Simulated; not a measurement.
# SiCl (doublet): PBE, BLYP, r2SCAN, B97M-V, PBE0, B3LYP, wB97M-V, B2PLYP over vertical spin and charge gaps, def2-QZVPP

How well do these functionals follow the top wave-function level for SiCl (doublet) over vertical spin and charge gaps?

Computed with an electronic-structure code, Gaussian basis. Level: def2-QZVPP, all electrons in the functionals, frozen cores in the correlation of double hybrids and RPA.

The runs, in order: PBE, BLYP, r2SCAN, B97M-V, PBE0, B3LYP, wB97M-V, B2PLYP, at charge 0, doublet; charge 0, quartet; charge 1, singlet; charge 1, triplet.

2 further runs of the same task are left out: 2 set aside as unsound or not needed.

### 1 The system

The geometry is a PBE0/def2-TZVP stationary point (not a proven minimum).

2 atoms, charge 0, spin multiplicity 2.

Atoms are counted from 1 here; the program's logs count them from 0.

Bond lengths: Si1–Cl2 2.067 Å.

No dispersion term is added; B97M-V, wB97M-V hold VV10 nonlocal correlation. B3LYP takes the VWN-RPA correlation.

The geometry shown and the zero of energy belong to the point charge 0, doublet. The yardstick, UCCSD(T), and other wave-function levels (R restricted, U unrestricted, valence and pair active spaces) come from earlier runs.

### 2 PBE, charge 0, doublet

File in.yaml:

```yaml
crystal:
  periodic: [false, false, false]
  atoms:
    - {symbol: Si, position_ang: [0.000000, 0.000000, 0.000000]}
    - {symbol: Cl, position_ang: [0.000000, 0.000000, 2.067100]}
basis:
  gaussian: {orbitals: "def2-QZVPP.json"}
magnetization: {spin_polarized: true, initial_magnetization: 1}
hamiltonian: {xc: {name: PBE}}
output: {orbitals: {seedname: orbitals}}
```

On the command line:

```sh
dft run in.yaml --threads 1 --pin off --events-out ev --progress --plain --max-ram 2393MiB
```

The program printed, cut to the lines that bear on the results:

```text
Functional definition: PBE
  name "PBE"
  cite "Perdew, Burke & Ernzerhof, Phys. Rev. Lett. 77, 3865 (1996) doi:10.1103/PhysRevLett.77.3865"
  parent pbe
[...]
683 factors; their error is unknown
[...]
mean field -20391.55111833 eV, -749.3756817089 hartree, gradient 5.1e-6 eV, S^2 0.755410; 1 other end points of the search recorded, 0 dependent functions left out
reference -20391.55115049 eV, -749.3756828906 hartree; 16, 15 occupied and 124, 125 virtual orbitals, 683 factors
Total energy: -20391.55115049 eV, -749.3756828906 hartree
```

It took 3.1 s on 1 thread of Arm Neoverse V2, shared host.

From the report: ⟨S²⟩ of the determinant 0.755 (pure doublet: 0.75).

### 3 PBE, charge 0, quartet

in.yaml: that of step 2 with these lines changed.

```diff
@@ -7,3 +7,3 @@
   gaussian: {orbitals: "def2-QZVPP.json"}
-magnetization: {spin_polarized: true, initial_magnetization: 1}
+magnetization: {spin_polarized: true, initial_magnetization: 3}
 hamiltonian: {xc: {name: PBE}}
```

The command is unchanged.

The program printed, cut to the lines that bear on the results:

```text
Functional definition: PBE
  name "PBE"
  cite "Perdew, Burke & Ernzerhof, Phys. Rev. Lett. 77, 3865 (1996) doi:10.1103/PhysRevLett.77.3865"
  parent pbe
[...]
683 factors; their error is unknown
[...]
mean field -20388.53383071 eV, -749.2647984338 hartree, gradient 6.4e-5 eV, S^2 3.751594; 3 other end points of the search recorded, 0 dependent functions left out
reference -20388.53386485 eV, -749.2647996886 hartree; 17, 14 occupied and 123, 126 virtual orbitals, 683 factors
Total energy: -20388.53386485 eV, -749.2647996886 hartree
```

It took 4.1 s on 1 thread of Arm Neoverse V2, shared host.

From the report: ⟨S²⟩ of the determinant 3.752 (pure quartet: 3.75).

From charge 0, doublet: +291.1 kJ/mol.

### 4 PBE, charge 1, singlet

in.yaml: that of step 3 with these lines changed.

```diff
@@ -7,3 +7,3 @@
   gaussian: {orbitals: "def2-QZVPP.json"}
-magnetization: {spin_polarized: true, initial_magnetization: 3}
+total_charge: 1
 hamiltonian: {xc: {name: PBE}}
```

The command is unchanged.

The program printed, cut to the lines that bear on the results:

```text
Functional definition: PBE
  name "PBE"
  cite "Perdew, Burke & Ernzerhof, Phys. Rev. Lett. 77, 3865 (1996) doi:10.1103/PhysRevLett.77.3865"
  parent pbe
[...]
683 factors; their error is unknown
[...]
mean field -20384.11932954 eV, -749.1025685082 hartree, gradient 2.2e-5 eV, S^2 0.000000; 0 other end points of the search recorded, 0 dependent functions left out
reference -20384.11936248 eV, -749.1025697187 hartree; 15, 15 occupied and 125, 125 virtual orbitals, 683 factors
Total energy: -20384.11936248 eV, -749.1025697187 hartree
```

Wall time 1.2 s (1 thread of Arm Neoverse V2, shared host).

From charge 0, doublet: +717.1 kJ/mol.

### 5 PBE, charge 1, triplet

in.yaml: that of step 4 with these lines changed.

```diff
@@ -8,2 +8,3 @@
 total_charge: 1
+magnetization: {spin_polarized: true, initial_magnetization: 2}
 hamiltonian: {xc: {name: PBE}}
```

The command is unchanged.

The program printed, cut to the lines that bear on the results:

```text
Functional definition: PBE
  name "PBE"
  cite "Perdew, Burke & Ernzerhof, Phys. Rev. Lett. 77, 3865 (1996) doi:10.1103/PhysRevLett.77.3865"
  parent pbe
[...]
683 factors; their error is unknown
[...]
mean field -20380.48980299 eV, -748.9691858676 hartree, gradient 1.8e-5 eV, S^2 2.004809; 9 other end points of the search recorded, 0 dependent functions left out
reference -20380.48984165 eV, -748.9691872885 hartree; 16, 14 occupied and 124, 126 virtual orbitals, 683 factors
Total energy: -20380.48984165 eV, -748.9691872885 hartree
```

It took 11 s on 1 thread of Arm Neoverse V2, shared host.

From the report: ⟨S²⟩ of the determinant 2.005 (pure triplet: 2.00).

From charge 0, doublet: +1067.3 kJ/mol.

### 6 BLYP, charge 0, doublet

File in.yaml:

```yaml
crystal:
  periodic: [false, false, false]
  atoms:
    - {symbol: Si, position_ang: [0.000000, 0.000000, 0.000000]}
    - {symbol: Cl, position_ang: [0.000000, 0.000000, 2.067100]}
basis:
  gaussian: {orbitals: "def2-QZVPP.json"}
magnetization: {spin_polarized: true, initial_magnetization: 1}
hamiltonian: {xc: {name: BLYP}}
```

The command is unchanged.

The program printed, cut to the lines that bear on the results:

```text
Functional definition: BLYP
  name "BLYP"
  cite "Becke, Phys. Rev. A 38, 3098 (1988) doi:10.1103/PhysRevA.38.3098"
  cite "Lee, Yang & Parr, Phys. Rev. B 37, 785 (1988) doi:10.1103/PhysRevB.37.785"
[...]
683 factors; their error is unknown
[...]
mean field -20400.82964367 eV, -749.7166612259 hartree, gradient 6.2e-5 eV, S^2 0.754057; 1 other end points of the search recorded, 0 dependent functions left out
reference -20400.82988161 eV, -749.7166699699 hartree; 16, 15 occupied and 124, 125 virtual orbitals, 683 factors
Total energy: -20400.82988161 eV, -749.7166699699 hartree
```

Run time: 3.1 s. Hardware: 1 thread of Arm Neoverse V2, shared host.

From the report: ⟨S²⟩ of the determinant 0.754 (pure doublet: 0.75).

### 7 BLYP, charge 0, quartet

in.yaml: that of step 6 with these lines changed.

```diff
@@ -7,3 +7,3 @@
   gaussian: {orbitals: "def2-QZVPP.json"}
-magnetization: {spin_polarized: true, initial_magnetization: 1}
+magnetization: {spin_polarized: true, initial_magnetization: 3}
 hamiltonian: {xc: {name: BLYP}}
```

Same command.

The program printed, cut to the lines that bear on the results:

```text
Functional definition: BLYP
  name "BLYP"
  cite "Becke, Phys. Rev. A 38, 3098 (1988) doi:10.1103/PhysRevA.38.3098"
  cite "Lee, Yang & Parr, Phys. Rev. B 37, 785 (1988) doi:10.1103/PhysRevB.37.785"
[...]
683 factors; their error is unknown
[...]
mean field -20397.52126389 eV, -749.5950805115 hartree, gradient 1.6e-5 eV, S^2 3.751686; 3 other end points of the search recorded, 0 dependent functions left out
reference -20397.52150256 eV, -749.5950892823 hartree; 17, 14 occupied and 123, 126 virtual orbitals, 683 factors
Total energy: -20397.52150256 eV, -749.5950892823 hartree
```

Run time: 4.4 s. Hardware: 1 thread of Arm Neoverse V2, shared host.

From the report: ⟨S²⟩ of the determinant 3.752 (pure quartet: 3.75).

From charge 0, doublet: +319.2 kJ/mol.

### 8 BLYP, charge 1, singlet

in.yaml: that of step 7 with these lines changed.

```diff
@@ -7,3 +7,3 @@
   gaussian: {orbitals: "def2-QZVPP.json"}
-magnetization: {spin_polarized: true, initial_magnetization: 3}
+total_charge: 1
 hamiltonian: {xc: {name: BLYP}}
```

Same command.

The program printed, cut to the lines that bear on the results:

```text
Functional definition: BLYP
  name "BLYP"
  cite "Becke, Phys. Rev. A 38, 3098 (1988) doi:10.1103/PhysRevA.38.3098"
  cite "Lee, Yang & Parr, Phys. Rev. B 37, 785 (1988) doi:10.1103/PhysRevB.37.785"
[...]
683 factors; their error is unknown
[...]
mean field -20393.60005861 eV, -749.4509788752 hartree, gradient 8.5e-6 eV, S^2 0.000000; 0 other end points of the search recorded, 0 dependent functions left out
reference -20393.60031468 eV, -749.4509882855 hartree; 15, 15 occupied and 125, 125 virtual orbitals, 683 factors
Total energy: -20393.60031468 eV, -749.4509882855 hartree
```

Wall time 1.4 s (1 thread of Arm Neoverse V2, shared host).

From charge 0, doublet: +697.5 kJ/mol.

### 9 BLYP, charge 1, triplet

in.yaml: that of step 8 with these lines changed.

```diff
@@ -8,2 +8,3 @@
 total_charge: 1
+magnetization: {spin_polarized: true, initial_magnetization: 2}
 hamiltonian: {xc: {name: BLYP}}
```

Same command.

The program printed, cut to the lines that bear on the results:

```text
Functional definition: BLYP
  name "BLYP"
  cite "Becke, Phys. Rev. A 38, 3098 (1988) doi:10.1103/PhysRevA.38.3098"
  cite "Lee, Yang & Parr, Phys. Rev. B 37, 785 (1988) doi:10.1103/PhysRevB.37.785"
[...]
683 factors; their error is unknown
[...]
mean field -20389.81220963 eV, -749.3117779928 hartree, gradient 2.6e-5 eV, S^2 2.003406; 10 other end points of the search recorded, 0 dependent functions left out
reference -20389.81247157 eV, -749.3117876189 hartree; 16, 14 occupied and 124, 126 virtual orbitals, 683 factors
Total energy: -20389.81247157 eV, -749.3117876189 hartree
```

Wall time 12 s (1 thread of Arm Neoverse V2, shared host).

From the report: ⟨S²⟩ of the determinant 2.003 (pure triplet: 2.00).

From charge 0, doublet: +1063.0 kJ/mol.

### 10 r2SCAN, charge 0, doublet

File in.yaml:

```yaml
crystal:
  periodic: [false, false, false]
  atoms:
    - {symbol: Si, position_ang: [0.000000, 0.000000, 0.000000]}
    - {symbol: Cl, position_ang: [0.000000, 0.000000, 2.067100]}
basis:
  gaussian: {orbitals: "def2-QZVPP.json"}
magnetization: {spin_polarized: true, initial_magnetization: 1}
hamiltonian: {xc: {name: r2SCAN}}
```

The command is unchanged.

The program printed, cut to the lines that bear on the results:

```text
Functional definition: r2SCAN
  name "r2SCAN"
  cite "Furness, Kaplan, Ning, Perdew & Sun, J. Phys. Chem. Lett. 11, 8208 (2020) doi:10.1021/acs.jpclett.0c02405"
  cite "Furness, Kaplan, Ning, Perdew & Sun, J. Phys. Chem. Lett. 11, 9248 (2020) doi:10.1021/acs.jpclett.0c03077"
  parent r2scan
[...]
683 factors; their error is unknown
[...]
mean field -20398.94458235 eV, -749.6473865002 hartree, gradient 6.8e-5 eV, S^2 0.761769; 1 other end points of the search recorded, 0 dependent functions left out
reference -20398.94459603 eV, -749.6473870027 hartree; 16, 15 occupied and 124, 125 virtual orbitals, 683 factors
Total energy: -20398.94459603 eV, -749.6473870027 hartree
```

It took 7.5 s on 1 thread of Arm Neoverse V2, shared host.

From the report: ⟨S²⟩ of the determinant 0.762 (pure doublet: 0.75).

### 11 r2SCAN, charge 0, quartet

in.yaml: that of step 10 with these lines changed.

```diff
@@ -7,3 +7,3 @@
   gaussian: {orbitals: "def2-QZVPP.json"}
-magnetization: {spin_polarized: true, initial_magnetization: 1}
+magnetization: {spin_polarized: true, initial_magnetization: 3}
 hamiltonian: {xc: {name: r2SCAN}}
```

Same command.

The program printed, cut to the lines that bear on the results:

```text
Functional definition: r2SCAN
  name "r2SCAN"
  cite "Furness, Kaplan, Ning, Perdew & Sun, J. Phys. Chem. Lett. 11, 8208 (2020) doi:10.1021/acs.jpclett.0c02405"
  cite "Furness, Kaplan, Ning, Perdew & Sun, J. Phys. Chem. Lett. 11, 9248 (2020) doi:10.1021/acs.jpclett.0c03077"
  parent r2scan
[...]
683 factors; their error is unknown
[...]
mean field -20396.23446209 eV, -749.5477914176 hartree, gradient 2.6e-5 eV, S^2 3.753292; 0 other end points of the search recorded, 0 dependent functions left out
reference -20396.23447662 eV, -749.5477919516 hartree; 17, 14 occupied and 123, 126 virtual orbitals, 683 factors
Total energy: -20396.23447662 eV, -749.5477919516 hartree
```

Wall time 5 s (1 thread of Arm Neoverse V2, shared host).

From the report: ⟨S²⟩ of the determinant 3.753 (pure quartet: 3.75).

From charge 0, doublet: +261.5 kJ/mol.

### 12 r2SCAN, charge 1, singlet

in.yaml: that of step 11 with these lines changed.

```diff
@@ -7,3 +7,3 @@
   gaussian: {orbitals: "def2-QZVPP.json"}
-magnetization: {spin_polarized: true, initial_magnetization: 3}
+total_charge: 1
 hamiltonian: {xc: {name: r2SCAN}}
```

Same command.

The program printed, cut to the lines that bear on the results:

```text
Functional definition: r2SCAN
  name "r2SCAN"
  cite "Furness, Kaplan, Ning, Perdew & Sun, J. Phys. Chem. Lett. 11, 8208 (2020) doi:10.1021/acs.jpclett.0c02405"
  cite "Furness, Kaplan, Ning, Perdew & Sun, J. Phys. Chem. Lett. 11, 9248 (2020) doi:10.1021/acs.jpclett.0c03077"
  parent r2scan
[...]
683 factors; their error is unknown
[...]
mean field -20391.36013405 eV, -749.3686631658 hartree, gradient 6.7e-5 eV, S^2 0.000000; 0 other end points of the search recorded, 0 dependent functions left out
reference -20391.36014415 eV, -749.3686635372 hartree; 15, 15 occupied and 125, 125 virtual orbitals, 683 factors
Total energy: -20391.36014415 eV, -749.3686635372 hartree
```

It took 2.8 s on 1 thread of Arm Neoverse V2, shared host.

From charge 0, doublet: +731.8 kJ/mol.

### 13 r2SCAN, charge 1, triplet

in.yaml: that of step 12 with these lines changed.

```diff
@@ -8,2 +8,3 @@
 total_charge: 1
+magnetization: {spin_polarized: true, initial_magnetization: 2}
 hamiltonian: {xc: {name: r2SCAN}}
```

Same command.

The program printed, cut to the lines that bear on the results:

```text
Functional definition: r2SCAN
  name "r2SCAN"
  cite "Furness, Kaplan, Ning, Perdew & Sun, J. Phys. Chem. Lett. 11, 8208 (2020) doi:10.1021/acs.jpclett.0c02405"
  cite "Furness, Kaplan, Ning, Perdew & Sun, J. Phys. Chem. Lett. 11, 9248 (2020) doi:10.1021/acs.jpclett.0c03077"
  parent r2scan
[...]
683 factors; their error is unknown
[...]
mean field -20387.94720666 eV, -749.2432403978 hartree, gradient 6.7e-5 eV, S^2 2.007293; 8 other end points of the search recorded, 0 dependent functions left out
reference -20387.94722124 eV, -749.2432409334 hartree; 16, 14 occupied and 124, 126 virtual orbitals, 683 factors
Total energy: -20387.94722124 eV, -749.2432409334 hartree
```

Run time: 26 s. Hardware: 1 thread of Arm Neoverse V2, shared host; peak memory 0.29 GiB.

From the report: ⟨S²⟩ of the determinant 2.007 (pure triplet: 2.00).

From charge 0, doublet: +1061.1 kJ/mol.

### 14 B97M-V, charge 0, doublet

File in.yaml:

```yaml
crystal:
  periodic: [false, false, false]
  atoms:
    - {symbol: Si, position_ang: [0.000000, 0.000000, 0.000000]}
    - {symbol: Cl, position_ang: [0.000000, 0.000000, 2.067100]}
basis:
  gaussian: {orbitals: "def2-QZVPP.json"}
magnetization: {spin_polarized: true, initial_magnetization: 1}
hamiltonian: {xc: {name: B97M-V}}
```

Launched as before.

The program printed, cut to the lines that bear on the results:

```text
Functional definition: B97M-V
  name "B97M-V"
  cite "Mardirossian & Head-Gordon, J. Chem. Phys. 142, 074111 (2015) doi:10.1063/1.4907719"
  cite "Becke, J. Chem. Phys. 107, 8554 (1997) doi:10.1063/1.475007"
  cite "Vydrov & Van Voorhis, J. Chem. Phys. 133, 244103 (2010) doi:10.1063/1.3521275"
  # Of w^i u^j: cxij and so on, Table III.
[...]
  gx(w, u) = cx00 + cx01*u + cx02*u^2 + (cx10 + cx11*u)*w
[...]
  gos(w, u) = cos00 + cos01*u + cos03*u^3 + cos10*w + cos32*w^3*u^2
[...]
      + integral(e_c_pw_mod_opposite_spin*gos(b97_w_opposite, b97_u_opposite)) + vv10(b, c)
683 factors; their error is unknown
[...]
mean field -20395.16586548 eV, -749.5085212166 hartree, gradient 4.1e-5 eV, S^2 0.755621; 1 other end points of the search recorded, 0 dependent functions left out
reference -20395.16591194 eV, -749.5085229238 hartree; 16, 15 occupied and 124, 125 virtual orbitals, 683 factors
Total energy: -20395.16591194 eV, -749.5085229238 hartree
```

Run time: 12 s. Hardware: 1 thread of Arm Neoverse V2, shared host; peak memory 0.27 GiB.

From the report: ⟨S²⟩ of the determinant 0.756 (pure doublet: 0.75).

(Part 1 of 3 ends here.)
